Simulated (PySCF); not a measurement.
# CHO+ (SMILES C#[O+]): PBE/cc-pVTZ

Aim: the energy change on altering one bond length of CHO+ at PBE/cc-pVTZ, from 2 runs. The job is set up through a Python script.

The results are computed with PySCF 2.14.0.

4 further runs of the same task are left out: 1 that didn't finish, 3 set aside as unsound or not needed.

### Step 1. The system as given

CHO+: 3 atoms, total charge +1, spin state singlet. As SMILES, `C#[O+]`. Geometry: relaxed at GFN2-xTB.

Bond lengths: C1–O2 1.091 Å, C1–H3 1.098 Å. Angles: O2–C1–H3 179.9°.

### Step 2. The energy at PBE/cc-pVTZ

Input file job.py:

```python
from pyscf import gto, dft

molecule = gto.M(
    atom=[
    ('C', (0.000660, 0.002380, 0.000800)),
    ('O', (0.164200, 1.060720, 0.207090)),
    ('H', (-0.164860, -1.063100, -0.207890)),
],
    charge=1,
    spin=0,
    basis='cc-pvtz',
    max_memory=1860,
    verbose=3,
)

calc0 = dft.RKS(molecule)
calc0.xc = 'pbe'
calc0.grids.level = 5
calc0.conv_tol = 1e-10
calc0.kernel()
if not calc0.converged:
    calc0 = calc0.newton().run(calc0.mo_coeff, calc0.mo_occ)

etot = calc0.e_tot
print('E(%s) = %.9f' % ('PBE', etot))
```

Started as:

```sh
$ OMP_NUM_THREADS=1 python job.py
```

Output:

```text
converged SCF energy = -113.465226010207
E(PBE) = -113.465226010
```

Wall time 5.1 s (1 thread of Arm Neoverse V1, shared host); peak memory 0.34 GiB.

### Step 3. The distorted shape

Input file run.py:

```python
from pyscf import gto, dft

molecule = gto.M(
    atom=[
    ('C', (0.199285, 1.280963, 0.251229)),
    ('O', (0.362825, 2.339303, 0.457519)),
    ('H', (-0.164860, -1.063100, -0.207890)),
],
    charge=1,
    verbose=4,
    max_memory=1860,
    basis='cc-pvtz',
)

calc0 = dft.RKS(molecule)
calc0.xc = 'pbe'
calc0.conv_tol = 1e-10
calc0.grids.level = 5
calc0.kernel()
if not calc0.converged:
    calc0 = calc0.newton().run(calc0.mo_coeff, calc0.mo_occ)

e_tot = calc0.e_tot
print('Final energy', e_tot)
```

Started as:

```sh
$ OMP_NUM_THREADS=1 python run.py
```

Output:

```text
PySCF version 2.14.0

[INPUT] num. atoms = 3
[INPUT] num. electrons = 14
[INPUT] charge = 1
[INPUT] spin (= nelec alpha-beta = 2S) = 0
[INPUT] symmetry False subgroup None
[INPUT] Mole.unit = angstrom
[INPUT] Symbol           X                Y                Z      unit          X                Y                Z       unit  Magmom
[INPUT]  1 C      0.199285000000   1.280963000000   0.251229000000 AA    0.376594070734   2.420669245701   0.474754004548 Bohr   0.0
[INPUT]  2 O      0.362825000000   2.339303000000   0.457519000000 AA    0.685639881145   4.420641992373   0.864585606785 Bohr   0.0
[INPUT]  3 H     -0.164860000000  -1.063100000000  -0.207890000000 AA   -0.311540248896  -2.008967843025  -0.392855164036 Bohr   0.0

nuclear repulsion = 25.8119096534
number of shells = 24
number of NR pGTOs = 100
number of NR cGTOs = 74
basis = cc-pvtz
ecp = {}

******** <class 'pyscf.dft.rks.RKS'> ********
method = RKS
initial guess = minao
damping factor = 0
level_shift factor = 0
DIIS = <class 'pyscf.scf.diis.CDIIS'>
diis_start_cycle = 1
diis_space = 8
diis_damp = 0
SCF conv_tol = 1e-10
SCF conv_tol_grad = None
SCF max_cycles = 50
direct_scf = True
direct_scf_tol = 1e-13
XC library pyscf.dft.libxc version 7.0.0
    S. Lehtola, C. Steigemann, M. J.T. Oliveira, and M. A.L. Marques.,  SoftwareX 7, 1–5 (2018)
XC functionals = pbe
    J. P. Perdew, K. Burke, and M. Ernzerhof.,  Phys. Rev. Lett. 77, 3865 (1996)
    J. P. Perdew, K. Burke, and M. Ernzerhof.,  Phys. Rev. Lett. 78, 1396 (1997)
    J. P. Perdew, K. Burke, and M. Ernzerhof.,  Phys. Rev. Lett. 77, 3865 (1996)
    J. P. Perdew, K. Burke, and M. Ernzerhof.,  Phys. Rev. Lett. 78, 1396 (1997)
radial grids:
    Treutler-Ahlrichs [JCP 102, 346 (1995); DOI:10.1063/1.469408] (M4) radial grids

becke partition: Becke, JCP 88, 2547 (1988); DOI:10.1063/1.454033
pruning grids: <function nwchem_prune>
grids dens level: 5
symmetrized grids: False
atomic radii adjust function: <function treutler_atomic_radii_adjust>
small_rho_cutoff = 0
Set gradient conv threshold to 1e-05
Initial guess from minao.
tot grids = 109496
init E= -113.906722558614
  HOMO = -0.353209265060643  LUMO = -0.186446543611925  gap/eV = 4.53784
cycle= 1 E= -113.20347820211  delta_E= 0.703  |g|= 0.647  |ddm|= 1.35
  HOMO = -0.579364179403747  LUMO = -0.507182046078485  gap/eV = 1.96418
cycle= 2 E= -109.944674165157  delta_E= 3.26  |g|= 3.25  |ddm|= 1.69
  HOMO = -0.630479558749386  LUMO = -0.506089162125056  gap/eV = 3.38484
cycle= 3 E= -113.297844244891  delta_E= -3.35  |g|= 0.108  |ddm|= 1.57
  HOMO = -0.632770170215784  LUMO = -0.552222112537565  gap/eV = 2.19182
cycle= 4 E= -113.12796530036  delta_E= 0.17  |g|= 0.593  |ddm|= 0.69
  HOMO = -0.642068020057453  LUMO = -0.548527100287266  gap/eV = 2.54538
cycle= 5 E= -113.306963546417  delta_E= -0.179  |g|= 0.0548  |ddm|= 0.481
  HOMO = -0.647863077412774  LUMO = -0.553576975512938  gap/eV = 2.56566
cycle= 6 E= -113.308197457563  delta_E= -0.00123  |g|= 0.0166  |ddm|= 0.0333
  HOMO = -0.648262610192774  LUMO = -0.551193283107866  gap/eV = 2.64139
cycle= 7 E= -113.308367478099  delta_E= -0.00017  |g|= 0.0083  |ddm|= 0.032
  HOMO = -0.64754191825774  LUMO = -0.551402686613303  gap/eV = 2.61608
cycle= 8 E= -113.308410375335  delta_E= -4.29e-05  |g|= 0.00127  |ddm|= 0.0109
  HOMO = -0.647700421896777  LUMO = -0.551480304547999  gap/eV = 2.61828
cycle= 9 E= -113.308411174711  delta_E= -7.99e-07  |g|= 6.71e-05  |ddm|= 0.00126
  HOMO = -0.647703675648035  LUMO = -0.551481636242816  gap/eV = 2.61834
cycle= 10 E= -113.308411174809  delta_E= -9.83e-11  |g|= 3.69e-05  |ddm|= 3.42e-05
  HOMO = -0.647701134444139  LUMO = -0.551482175931998  gap/eV = 2.61825
cycle= 11 E= -113.308411175587  delta_E= -7.78e-10  |g|= 5.43e-06  |ddm|= 3.47e-05
  HOMO = -0.647700616958577  LUMO = -0.551482148696742  gap/eV = 2.61824
cycle= 12 E= -113.308411175603  delta_E= -1.65e-11  |g|= 5.02e-07  |ddm|= 6.05e-06
  HOMO = -0.647700709907054  LUMO = -0.551482165603623  gap/eV = 2.61824
Extra cycle  E= -113.308411175603  delta_E= 4.83e-13  |g|= 1.21e-06  |ddm|= 1.13e-06
converged SCF energy = -113.308411175603
Final energy -113.30841117560301
```

It took 6 s on 1 thread of Arm Neoverse V1, shared host; peak memory 0.34 GiB.

### Step 4. Results

At PBE/cc-pVTZ:

| quantity | value |
| --- | --- |
| first shape: total energy | -113.46523 Eh |
| first shape: HOMO energy | -21.35 eV |
| first shape: LUMO energy | -11.31 eV |
| first shape: HOMO–LUMO gap | 10.04 eV |
| distorted shape: total energy | -113.30841 Eh |
| distorted shape: HOMO energy | -17.62 eV |
| distorted shape: LUMO energy | -15.01 eV |
| distorted shape: HOMO–LUMO gap | 2.62 eV |
| energy change with the C1–H3 bond stretched from 1.098 to 2.416 Å | 4.267 eV |

What this shows: With the C1–H3 bond stretched from 1.098 to 2.416 Å the energy rises by 4.27 eV (412 kJ/mol). The first shape isn't relaxed at this level, so the change isn't measured from a minimum. Mulliken charges (distorted shape) run from +0.17 on C1 to +0.59 on H3; they depend strongly on the basis.
